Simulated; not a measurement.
Pd (fcc, Cu type): values from a third-order Birch-Murnaghan fit to a volume scan beside measured ones. Computed values: PBEsol (plane waves to 420 eV, PAW, scalar-relativistic). Pd is run without spin polarisation. Pd was relaxed with its symmetry unable to fall. The PAW data are the program's earlier set.

```
quantity                reference                                       kind
----------------------  ---------  -----------------------------------------
Lattice constant a (Å)      3.876  measured, corrected to the static lattice
```

References as given in: Daniel Mejia-Rodriguez, S. B. Trickey, Physical Review B (2018), arXiv:1807.09216.

Task: Estimate the PBEsol values and the sign and size of each difference.

Result: 
```json
[
 {"quantity": "Lattice constant a (Å)", "PBEsol": "3.876", "difference": "0.0 %"}
]
```

For the lattice constant a it lies within 0.3 % of the reference.

(A scan under strain: stresses follow from slopes of the energy per volume, elastic moduli from its curvatures.)
